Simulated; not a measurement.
Results of dielectric-dependent PBE hybrid (PAW) for 1T (CdI2-type) ZrSe2.

Numerical settings: plane-wave cutoff 460 eV, 9×9×4 k mesh (along the axes of the cell as run), Fermi–Dirac smearing 0.01 eV, exact-exchange fraction 0.074 as found, scalar-relativistic PAW data made under PBE.

Cell (measured lattice):

```
ZrSe2
1.0
    3.77000     0.00000     0.00000
   -1.88500     3.26492     0.00000
    0.00000     0.00000     6.12800
Zr Se
1 2
Direct
  0.00000   0.00000   0.00000
  0.33333   0.66667   0.25600
  0.66667   0.33333   0.74400
```

**Question.** Give the computed band gap and smallest direct gap on the k points sampled.

**Answer.** 
- band gap = 0.60 eV
- smallest direct gap on the k points sampled = 1.41 eV

Measured, for comparison: band gap 1.18 eV (temperature not stated, no zero-point or thermal correction, fundamental, indirect, our sources range from 0.90 to 1.20; as tabulated in Rybak et al. (2022), arXiv:2210.12074).

Note: cell and atoms aren't relaxed at this level (pressure 2.0 GPa).

Spin–orbit coupling is not included.

The computed numbers hold no vibrational or temperature effects.
